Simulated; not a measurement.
# BHO (singlet): one geometry, many settings at distance B1–O2 = 1.677 Å, part 2 of 2

Gaussian basis; the settings change from run to run. The steps go on from the part before.

**5. MRCISD+Q(relaxed)(6,4)/6-31G***

in.yaml

```yaml
crystal:
  periodic: [false, false, false]
  atoms:
    - {symbol: B, position_ang: [0.000000, 0.000000, 0.168098]}
    - {symbol: O, position_ang: [0.000000, 0.000000, -1.508902]}
    - {symbol: H, position_ang: [0.000000, 0.000000, 1.340805]}
basis:
  gaussian: {orbitals: "6-31G*", point_charges: [{charge: -1.00, position_ang: [3.491, 0.467, -0.935]}]}
hamiltonian: {pseudopotentials: {relativity: scalar}}
correlation: {method: fic_mrcisd_q_relaxed, electrons: outside_noble_gas, active_space: {window: {electrons: 6, orbitals: 4}, states: [{multiplicity: 1, weights: [1, 0.5, 0.5]}]}}
accuracy: high
```

Command:

```sh
dft run in.yaml --threads 1 --pin off --events-out ev --progress --plain --max-ram 2393MiB
```

The log of the run:

```text
Functional definition: HF
  name "HF"
  cite "Fock, Z. Phys. 61, 126 (1930) doi:10.1007/BF01340294"
  parent pbe
  exchange = exact_x
  correlation = 0
565 factors; integrals over basis functions are off by at most 3.2e-9 eV
mean field evaluation 1: about -2714.6129 eV, gradient 5.1e1 eV
mean field evaluation 2: about -2714.6134 eV, gradient 5.1e1 eV
mean field evaluation 4: about -2721.6391 eV, gradient 4.3e0 eV
mean field evaluation 8: about -2721.7702 eV, gradient 4.3e-1 eV
mean field -2721.77379339 eV, -100.0233420224 hartree, gradient 3.4e-8 eV, S^2 0.000000; 0 other end points of the search recorded, 0 dependent functions left out; unrestricted orbitals would lower it
reference -2721.77379339 eV, -100.0233420224 hartree; 7, 7 occupied and 25, 25 virtual orbitals, 565 factors
state -2722.63300105 eV, -100.0549173215 hartree
state -2720.16666487 eV, -99.9642811389 hartree
state -2718.39164508 eV, -99.8990503646 hartree
contracted CI cycle   1: correlation 0.00000000 eV, 0.0000000000 hartree, residual 2.43e1 eV
contracted CI cycle   2: correlation -6.02499931 eV, -0.2214146407 hartree, residual 6.02e0 eV
contracted CI cycle   3: correlation -6.57553604 eV, -0.2416464925 hartree, residual 2.78e0 eV
contracted CI cycle   4: correlation -6.70292460 eV, -0.2463279358 hartree, residual 1.33e0 eV
contracted CI cycle   5: correlation -6.73563211 eV, -0.2475299143 hartree, residual 6.78e-1 eV
contracted CI cycle   6: correlation -6.74313304 eV, -0.2478055686 hartree, residual 2.72e-1 eV
contracted CI cycle   7: correlation -6.74449060 eV, -0.2478554582 hartree, residual 1.13e-1 eV
contracted CI cycle   8: correlation -6.74471282 eV, -0.2478636245 hartree, residual 4.60e-2 eV
contracted CI cycle   9: correlation -6.74474812 eV, -0.2478649218 hartree, residual 2.24e-2 eV
contracted CI cycle  10: correlation -6.74475664 eV, -0.2478652349 hartree, residual 1.12e-2 eV
contracted CI cycle  11: correlation -6.74475858 eV, -0.2478653062 hartree, residual 5.12e-3 eV
contracted CI cycle  12: correlation -6.74475901 eV, -0.2478653218 hartree, residual 1.86e-3 eV
contracted CI cycle  13: correlation -6.74475906 eV, -0.2478653238 hartree, residual 6.46e-4 eV
contracted CI cycle  14: correlation -6.74475907 eV, -0.2478653240 hartree, residual 2.50e-4 eV
contracted CI cycle  15: correlation -6.74475907 eV, -0.2478653241 hartree, residual 1.00e-4 eV
contracted CI cycle  16: correlation -6.74475907 eV, -0.2478653241 hartree, residual 5.30e-5 eV
contracted CI cycle  17: correlation -6.74475907 eV, -0.2478653241 hartree, residual 2.07e-5 eV
contracted CI cycle  18: correlation -6.74475907 eV, -0.2478653241 hartree, residual 8.24e-6 eV
contracted CI cycle  19: correlation -6.74475907 eV, -0.2478653241 hartree, residual 3.57e-6 eV
state -2722.63300105 eV, -100.0549173215 hartree; corrected -2730.34689641 eV, -100.3383977474 hartree
contracted CI cycle   1: correlation 0.00000000 eV, 0.0000000000 hartree, residual 2.35e1 eV
contracted CI cycle   2: correlation -5.70151863 eV, -0.2095269451 hartree, residual 3.85e0 eV
contracted CI cycle   3: correlation -5.93345284 eV, -0.2180503699 hartree, residual 1.66e0 eV
contracted CI cycle   4: correlation -5.97801336 eV, -0.2196879389 hartree, residual 8.48e-1 eV
contracted CI cycle   5: correlation -5.99053836 eV, -0.2201482243 hartree, residual 5.69e-1 eV
contracted CI cycle   6: correlation -5.99627665 eV, -0.2203591026 hartree, residual 3.00e-1 eV
contracted CI cycle   7: correlation -5.99992779 eV, -0.2204932794 hartree, residual 3.26e-1 eV
contracted CI cycle   8: correlation -6.02690252 eV, -0.2214845824 hartree, residual 1.92e0 eV
contracted CI cycle   9: correlation -5.98898015 eV, -0.2200909610 hartree, residual 4.04e-1 eV
contracted CI cycle  10: correlation -5.99136483 eV, -0.2201785964 hartree, residual 1.95e-1 eV
contracted CI cycle  11: correlation -5.99193882 eV, -0.2201996900 hartree, residual 1.04e-1 eV
contracted CI cycle  12: correlation -5.99212962 eV, -0.2202067018 hartree, residual 5.36e-2 eV
contracted CI cycle  13: correlation -5.99217654 eV, -0.2202084261 hartree, residual 2.46e-2 eV
contracted CI cycle  14: correlation -5.99218988 eV, -0.2202089166 hartree, residual 1.39e-2 eV
contracted CI cycle  15: correlation -5.99219557 eV, -0.2202091255 hartree, residual 1.27e-2 eV
contracted CI cycle  16: correlation -5.99221149 eV, -0.2202097106 hartree, residual 3.38e-2 eV
contracted CI cycle  17: correlation -5.99216377 eV, -0.2202079568 hartree, residual 4.19e-2 eV
contracted CI cycle  18: correlation -5.99217797 eV, -0.2202084789 hartree, residual 1.42e-2 eV
contracted CI cycle  19: correlation -5.99218152 eV, -0.2202086093 hartree, residual 6.02e-3 eV
contracted CI cycle  20: correlation -5.99218236 eV, -0.2202086401 hartree, residual 2.98e-3 eV
contracted CI cycle  21: correlation -5.99218253 eV, -0.2202086465 hartree, residual 1.43e-3 eV
contracted CI cycle  22: correlation -5.99218258 eV, -0.2202086480 hartree, residual 7.76e-4 eV
contracted CI cycle  23: correlation -5.99218259 eV, -0.2202086484 hartree, residual 4.39e-4 eV
contracted CI cycle  24: correlation -5.99218259 eV, -0.2202086487 hartree, residual 6.18e-4 eV
contracted CI cycle  25: correlation -5.99218262 eV, -0.2202086496 hartree, residual 1.31e-3 eV
contracted CI cycle  26: correlation -5.99218255 eV, -0.2202086472 hartree, residual 1.23e-3 eV
contracted CI cycle  27: correlation -5.99218257 eV, -0.2202086477 hartree, residual 3.63e-4 eV
contracted CI cycle  28: correlation -5.99218257 eV, -0.2202086478 hartree, residual 1.64e-4 eV
contracted CI cycle  29: correlation -5.99218257 eV, -0.2202086478 hartree, residual 7.84e-5 eV
contracted CI cycle  30: correlation -5.99218257 eV, -0.2202086479 hartree, residual 4.38e-5 eV
contracted CI cycle  31: correlation -5.99218257 eV, -0.2202086479 hartree, residual 2.83e-5 eV
contracted CI cycle  32: correlation -5.99218257 eV, -0.2202086479 hartree, residual 1.69e-5 eV
contracted CI cycle  33: correlation -5.99218257 eV, -0.2202086479 hartree, residual 2.99e-5 eV
contracted CI cycle  34: correlation -5.99218257 eV, -0.2202086479 hartree, residual 7.87e-5 eV
contracted CI cycle  35: correlation -5.99218257 eV, -0.2202086479 hartree, residual 1.53e-5 eV
contracted CI cycle  36: correlation -5.99218257 eV, -0.2202086479 hartree, residual 8.40e-6 eV
contracted CI cycle  37: correlation -5.99218257 eV, -0.2202086479 hartree, residual 4.02e-6 eV
contracted CI cycle  38: correlation -5.99218257 eV, -0.2202086479 hartree, residual 1.98e-6 eV
contracted CI cycle  39: correlation -5.99218257 eV, -0.2202086479 hartree, residual 9.03e-7 eV
contracted CI cycle  40: correlation -5.99218257 eV, -0.2202086479 hartree, residual 6.40e-7 eV
contracted CI cycle  41: correlation -5.99218257 eV, -0.2202086479 hartree, residual 9.95e-7 eV
contracted CI cycle  42: correlation -5.99218257 eV, -0.2202086479 hartree, residual 6.85e-6 eV
contracted CI cycle  43: correlation -5.99218257 eV, -0.2202086479 hartree, residual 1.05e-6 eV
contracted CI cycle  44: correlation -5.99218257 eV, -0.2202086479 hartree, residual 4.57e-7 eV
contracted CI cycle  45: correlation -5.99218257 eV, -0.2202086479 hartree, residual 2.25e-7 eV
state -2720.16666487 eV, -99.9642811389 hartree; corrected -2726.79228231 eV, -100.2077680888 hartree
contracted CI cycle   1: correlation -0.00000000 eV, -0.0000000000 hartree, residual 2.37e1 eV
contracted CI cycle   2: correlation -5.73811171 eV, -0.2108717161 hartree, residual 5.54e0 eV
contracted CI cycle   3: correlation -6.27553246 eV, -0.2306215643 hartree, residual 4.01e0 eV
contracted CI cycle   4: correlation -6.65994157 eV, -0.2447483385 hartree, residual 3.17e0 eV
contracted CI cycle   5: correlation -5.48112526 eV, -0.2014276382 hartree, residual 7.37e0 eV
contracted CI cycle   6: correlation -6.05601785 eV, -0.2225545512 hartree, residual 3.13e0 eV
contracted CI cycle   7: correlation -6.19801983 eV, -0.2277730277 hartree, residual 1.69e0 eV
contracted CI cycle   8: correlation -6.28290213 eV, -0.2308923946 hartree, residual 1.21e0 eV
contracted CI cycle   9: correlation -6.33165531 eV, -0.2326840410 hartree, residual 1.24e0 eV
contracted CI cycle  10: correlation -5.56952630 eV, -0.2046763162 hartree, residual 7.44e0 eV
contracted CI cycle  11: correlation -6.23006217 eV, -0.2289505618 hartree, residual 2.27e0 eV
contracted CI cycle  12: correlation -6.30043530 eV, -0.2315367267 hartree, residual 8.84e-1 eV
contracted CI cycle  13: correlation -6.42175926 eV, -0.2359953000 hartree, residual 2.38e0 eV
contracted CI cycle  14: correlation -5.83504212 eV, -0.2144338427 hartree, residual 5.28e0 eV
contracted CI cycle  15: correlation -6.21418325 eV, -0.2283670222 hartree, residual 2.34e0 eV
contracted CI cycle  16: correlation -6.30371088 eV, -0.2316571022 hartree, residual 1.20e0 eV
contracted CI cycle  17: correlation -6.37755469 eV, -0.2343708121 hartree, residual 1.54e0 eV
contracted CI cycle  18: correlation -5.74827740 eV, -0.2112452982 hartree, residual 4.33e0 eV
contracted CI cycle  19: correlation -6.20441943 eV, -0.2280082084 hartree, residual 2.91e0 eV
contracted CI cycle  20: correlation -6.32240189 eV, -0.2323439841 hartree, residual 8.85e-1 eV
contracted CI cycle  21: correlation -6.40794942 eV, -0.2354877975 hartree, residual 1.76e0 eV
contracted CI cycle  22: correlation -6.69256687 eV, -0.2459472961 hartree, residual 3.81e0 eV
contracted CI cycle  23: correlation -6.25534725 eV, -0.2298797715 hartree, residual 1.45e0 eV
contracted CI cycle  24: correlation -6.28320582 eV, -0.2309035551 hartree, residual 7.50e-1 eV
contracted CI cycle  25: correlation -6.31783031 eV, -0.2321759814 hartree, residual 9.36e-1 eV
contracted CI cycle  26: correlation -6.38758875 eV, -0.2347395569 hartree, residual 1.80e0 eV
contracted CI cycle  27: correlation -6.26747794 eV, -0.2303255659 hartree, residual 1.70e0 eV
contracted CI cycle  28: correlation -6.29187381 eV, -0.2312220979 hartree, residual 4.27e-1 eV
contracted CI cycle  29: correlation -6.29790659 eV, -0.2314437982 hartree, residual 3.44e-1 eV
contracted CI cycle  30: correlation -6.30257038 eV, -0.2316151894 hartree, residual 3.60e-1 eV
contracted CI cycle  31: correlation -6.35261891 eV, -0.2334544389 hartree, residual 4.50e0 eV
contracted CI cycle  32: correlation -6.29444707 eV, -0.2313166633 hartree, residual 3.00e-1 eV
contracted CI cycle  33: correlation -6.29645519 eV, -0.2313904604 hartree, residual 2.20e-1 eV
contracted CI cycle  34: correlation -6.29766335 eV, -0.2314348593 hartree, residual 1.17e-1 eV
contracted CI cycle  35: correlation -6.29843864 eV, -0.2314633508 hartree, residual 2.45e-1 eV
contracted CI cycle  36: correlation -6.29448298 eV, -0.2313179828 hartree, residual 4.56e-1 eV
contracted CI cycle  37: correlation -6.29690085 eV, -0.2314068380 hartree, residual 1.35e-1 eV
contracted CI cycle  38: correlation -6.29721220 eV, -0.2314182800 hartree, residual 6.40e-2 eV
contracted CI cycle  39: correlation -6.29737498 eV, -0.2314242621 hartree, residual 6.92e-2 eV
contracted CI cycle  40: correlation -6.29754505 eV, -0.2314305119 hartree, residual 8.00e-2 eV
contracted CI cycle  41: correlation -6.29669484 eV, -0.2313992673 hartree, residual 3.15e-1 eV
contracted CI cycle  42: correlation -6.29724282 eV, -0.2314194052 hartree, residual 5.27e-2 eV
contracted CI cycle  43: correlation -6.29732496 eV, -0.2314224238 hartree, residual 3.62e-2 eV
contracted CI cycle  44: correlation -6.29735109 eV, -0.2314233840 hartree, residual 2.00e-2 eV
contracted CI cycle  45: correlation -6.29737639 eV, -0.2314243137 hartree, residual 3.70e-2 eV
contracted CI cycle  46: correlation -6.29706304 eV, -0.2314127983 hartree, residual 2.41e-1 eV
contracted CI cycle  47: correlation -6.29733245 eV, -0.2314226992 hartree, residual 3.06e-2 eV
contracted CI cycle  48: correlation -6.29734478 eV, -0.2314231522 hartree, residual 1.26e-2 eV
contracted CI cycle  49: correlation -6.29734941 eV, -0.2314233224 hartree, residual 1.07e-2 eV
contracted CI cycle  50: correlation -6.29735271 eV, -0.2314234435 hartree, residual 9.18e-3 eV
contracted CI cycle  51: correlation -6.29729847 eV, -0.2314214502 hartree, residual 1.60e-1 eV
contracted CI cycle  52: correlation -6.29734640 eV, -0.2314232117 hartree, residual 8.76e-3 eV
contracted CI cycle  53: correlation -6.29734829 eV, -0.2314232810 hartree, residual 5.48e-3 eV
contracted CI cycle  54: correlation -6.29734889 eV, -0.2314233033 hartree, residual 2.59e-3 eV
contracted CI cycle  55: correlation -6.29734934 eV, -0.2314233197 hartree, residual 5.16e-3 eV
contracted CI cycle  56: correlation -6.29734372 eV, -0.2314231132 hartree, residual 3.56e-2 eV
contracted CI cycle  57: correlation -6.29734846 eV, -0.2314232873 hartree, residual 3.95e-3 eV
contracted CI cycle  58: correlation -6.29734871 eV, -0.2314232968 hartree, residual 1.74e-3 eV
contracted CI cycle  59: correlation -6.29734880 eV, -0.2314232998 hartree, residual 1.56e-3 eV
contracted CI cycle  60: correlation -6.29734889 eV, -0.2314233033 hartree, residual 1.55e-3 eV
contracted CI cycle  61: correlation -6.29734794 eV, -0.2314232682 hartree, residual 1.97e-2 eV
contracted CI cycle  62: correlation -6.29734873 eV, -0.2314232975 hartree, residual 1.48e-3 eV
contracted CI cycle  63: correlation -6.29734879 eV, -0.2314232994 hartree, residual 8.47e-4 eV
contracted CI cycle  64: correlation -6.29734880 eV, -0.2314232999 hartree, residual 5.36e-4 eV
contracted CI cycle  65: correlation -6.29734881 eV, -0.2314233004 hartree, residual 8.33e-4 eV
contracted CI cycle  66: correlation -6.29734906 eV, -0.2314233095 hartree, residual 9.37e-3 eV
contracted CI cycle  67: correlation -6.29734879 eV, -0.2314232996 hartree, residual 7.07e-4 eV
contracted CI cycle  68: correlation -6.29734880 eV, -0.2314232998 hartree, residual 2.63e-4 eV
contracted CI cycle  69: correlation -6.29734880 eV, -0.2314232999 hartree, residual 2.55e-4 eV
contracted CI cycle  70: correlation -6.29734880 eV, -0.2314233000 hartree, residual 1.93e-4 eV
contracted CI cycle  71: correlation -6.29734907 eV, -0.2314233099 hartree, residual 4.01e-2 eV
contracted CI cycle  72: correlation -6.29734880 eV, -0.2314232999 hartree, residual 2.20e-4 eV
contracted CI cycle  73: correlation -6.29734880 eV, -0.2314232999 hartree, residual 1.20e-4 eV
contracted CI cycle  74: correlation -6.29734880 eV, -0.2314232999 hartree, residual 5.72e-5 eV
contracted CI cycle  75: correlation -6.29734880 eV, -0.2314232999 hartree, residual 1.25e-4 eV
contracted CI cycle  76: correlation -6.29734880 eV, -0.2314232998 hartree, residual 7.52e-4 eV
contracted CI cycle  77: correlation -6.29734880 eV, -0.2314232999 hartree, residual 6.83e-5 eV
contracted CI cycle  78: correlation -6.29734880 eV, -0.2314232999 hartree, residual 2.64e-5 eV
contracted CI cycle  79: correlation -6.29734880 eV, -0.2314232999 hartree, residual 2.82e-5 eV
contracted CI cycle  80: correlation -6.29734880 eV, -0.2314232999 hartree, residual 3.38e-5 eV
contracted CI cycle  81: correlation -6.29734880 eV, -0.2314232999 hartree, residual 8.61e-5 eV
contracted CI cycle  82: correlation -6.29734880 eV, -0.2314232999 hartree, residual 1.84e-5 eV
contracted CI cycle  83: correlation -6.29734880 eV, -0.2314232999 hartree, residual 1.18e-5 eV
contracted CI cycle  84: correlation -6.29734880 eV, -0.2314232999 hartree, residual 7.40e-6 eV
contracted CI cycle  85: correlation -6.29734880 eV, -0.2314232999 hartree, residual 2.03e-5 eV
contracted CI cycle  86: correlation -6.29734880 eV, -0.2314232999 hartree, residual 1.66e-5 eV
contracted CI cycle  87: correlation -6.29734880 eV, -0.2314232999 hartree, residual 7.14e-6 eV
contracted CI cycle  88: correlation -6.29734880 eV, -0.2314232999 hartree, residual 2.97e-6 eV
contracted CI cycle  89: correlation -6.29734880 eV, -0.2314232999 hartree, residual 4.05e-6 eV
contracted CI cycle  90: correlation -6.29734880 eV, -0.2314232999 hartree, residual 6.15e-6 eV
contracted CI cycle  91: correlation -6.29734880 eV, -0.2314232999 hartree, residual 7.56e-6 eV
contracted CI cycle  92: correlation -6.29734880 eV, -0.2314232999 hartree, residual 2.26e-6 eV
contracted CI cycle  93: correlation -6.29734880 eV, -0.2314232999 hartree, residual 1.87e-6 eV
contracted CI cycle  94: correlation -6.29734880 eV, -0.2314232999 hartree, residual 1.11e-6 eV
contracted CI cycle  95: correlation -6.29734880 eV, -0.2314232999 hartree, residual 3.73e-6 eV
contracted CI cycle  96: correlation -6.29734880 eV, -0.2314232999 hartree, residual 4.54e-6 eV
contracted CI cycle  97: correlation -6.29734880 eV, -0.2314232999 hartree, residual 1.27e-6 eV
contracted CI cycle  98: correlation -6.29734880 eV, -0.2314232999 hartree, residual 7.12e-7 eV
contracted CI cycle  99: correlation -6.29734880 eV, -0.2314232999 hartree, residual 6.47e-7 eV
contracted CI cycle 100: correlation -6.29734880 eV, -0.2314232999 hartree, residual 6.55e-7 eV
contracted CI cycle 101: correlation -6.29734880 eV, -0.2314232999 hartree, residual 3.39e-6 eV
contracted CI cycle 102: correlation -6.29734880 eV, -0.2314232999 hartree, residual 4.04e-7 eV
contracted CI cycle 103: correlation -6.29734880 eV, -0.2314232999 hartree, residual 3.18e-7 eV
contracted CI cycle 104: correlation -6.29734880 eV, -0.2314232999 hartree, residual 1.64e-7 eV
contracted CI cycle 105: correlation -6.29734880 eV, -0.2314232999 hartree, residual 3.64e-7 eV
contracted CI cycle 106: correlation -6.29734880 eV, -0.2314232999 hartree, residual 6.11e-7 eV
contracted CI cycle 107: correlation -6.29734880 eV, -0.2314232999 hartree, residual 1.99e-7 eV
contracted CI cycle 108: correlation -6.29734880 eV, -0.2314232999 hartree, residual 8.27e-8 eV
contracted CI cycle 109: correlation -6.29734880 eV, -0.2314232999 hartree, residual 9.18e-8 eV
contracted CI cycle 110: correlation -6.29734880 eV, -0.2314232999 hartree, residual 9.48e-8 eV
contracted CI cycle 111: correlation -6.29734880 eV, -0.2314232999 hartree, residual 2.46e-7 eV
contracted CI cycle 112: correlation -6.29734880 eV, -0.2314232999 hartree, residual 5.42e-8 eV
state -2718.39164508 eV, -99.8990503646 hartree; corrected -2725.59292117 eV, -100.1636923796 hartree
Total energy: -2728.26974907 eV, -100.2620639908 hartree
Relativity: scalar
```

Run time: 4.3 s. Hardware: 1 thread of Intel Xeon Platinum 8375C at 2.90GHz, shared host.

From the report: 16 determinants; active occupations (of the averaged states) 1.88, 1.75, 1.70, 0.67.

**6. BCCD/pcseg-2**

in.yaml

```yaml
crystal:
  periodic: [false, false, false]
  atoms:
    - {symbol: B, position_ang: [0.000000, 0.000000, 0.168098]}
    - {symbol: O, position_ang: [0.000000, 0.000000, -1.508902]}
    - {symbol: H, position_ang: [0.000000, 0.000000, 1.340805]}
basis:
  gaussian: {orbitals: pcseg-2, point_charges: [{charge: 1.00, position_ang: [2.977, 0.086, 0.464]}]}
magnetization: {spin_polarized: false}
hamiltonian: {xc: {name: r2SCAN}}
correlation: {method: bccd, electrons: valence, diis_vectors: 1}
```

Same command.

The log of the run, cut to the lines that bear on the results:

```text
Functional definition: r2SCAN
  name "r2SCAN"
  cite "Furness, Kaplan, Ning, Perdew & Sun, J. Phys. Chem. Lett. 11, 8208 (2020) doi:10.1021/acs.jpclett.0c02405"
  cite "Furness, Kaplan, Ning, Perdew & Sun, J. Phys. Chem. Lett. 11, 9248 (2020) doi:10.1021/acs.jpclett.0c03077"
  parent r2scan
[...]
446 factors; integrals over basis functions are off by at most 1.2e-3 eV
[...]
mean field -2735.55315809 eV, -100.5297243354 hartree, gradient 2.3e-6 eV, S^2 0.000000; 0 other end points of the search recorded, 0 dependent functions left out
2 core orbitals not correlated: weight in the atoms' cores, before any rotation towards them, 1.000 or more for the frozen orbitals, at most 0.000 for the correlated occupied ones
reference -2720.33602019 eV, -99.9705048319 hartree; 5, 5 occupied and 67, 67 virtual orbitals, 446 factors
second order -11.88498330 eV of doubles, -0.56004127 eV of singles
cycle   1  -7.86329964 eV  change     4.5e0 eV  update   3.7e-1
[...]
cycle  25  -10.49239390 eV  change    1.9e-7 eV  update   9.5e-6
WARN: the results are in doubt because among natural orbitals full CI differs from the method by -0.296 eV
Total energy: -2730.82841408 eV, -100.3560931956 hartree
In doubt: among natural orbitals full CI differs from the method by -0.296 eV
```

Wall time 6 s (1 thread of Intel Xeon Platinum 8375C at 2.90GHz, shared host).

From the report: correlation -10.4924 eV; largest double amplitude 0.08. The program marks this result as in doubt; its last lines say why.

**7. The runs in one table**

 † marks a result that the program doubts.

```csv
level,correlated,functions,energy (eV),time
"CCSDT(Q)/6-31G (beside a point charge, on PBE0 orbitals)",outside noble gas,20,-2726.5646,1.1 s
MP2 on UHF/6-31G,all,20,-2726.0444,0.09 s
HF/cc-pVDZ,,33,-2720.6484,0.15 s
"MRCISD+Q(relaxed)(6,4)/6-31G* (mean of several states, beside a point charge, relativity set)",outside noble gas,32,-2728.2697,4.3 s
"BCCD/pcseg-2 (beside a point charge, on r2SCAN orbitals) †",valence,74,-2730.8284,6 s
```

**8. Results**

What follows sums up all 2 parts.

| quantity | value |
| --- | --- |
| runs | 5 |
| quickest | MP2 on UHF/6-31G, 0.09 s |
| slowest | BCCD/pcseg-2 (beside a point charge, on r2SCAN orbitals) †, 6 s |

In words: Total energies in different bases, with other cores or another treatment of relativity can't be set against each other. BCCD/pcseg-2 (beside a point charge, on r2SCAN orbitals) † took 67 times as long as MP2 on UHF/6-31G; the jobs differ in more than the method.
